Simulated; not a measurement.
## Chalcopyrite CdSnP2

The numbers are results of HSE06 (PAW), not measurements.

Settings: plane-wave cutoff 460 eV, 6×6×6 k mesh, Fermi–Dirac smearing 0.01 eV, scalar-relativistic PAW data made under PBE.

Cell: relaxed at this level.

```yaml
band_gap: 1.16 eV (on the SCF k mesh)
equilibrium_lattice_constant_a: 5.934 Å
lattice_parameter_c: 11.587 Å
```

Measured, for comparison: band gap 1.17 eV (temperature not stated, no zero-point or thermal correction, direct or pseudo-direct at Γ; as tabulated in Ghosh et al. (2024), arXiv:2401.16805).

Note: the relaxation could not lower the start's symmetry, so the cell can be a saddle point above a distorted one.

Spin–orbit coupling is not included.

Static lattice: no zero-point or thermal effects.
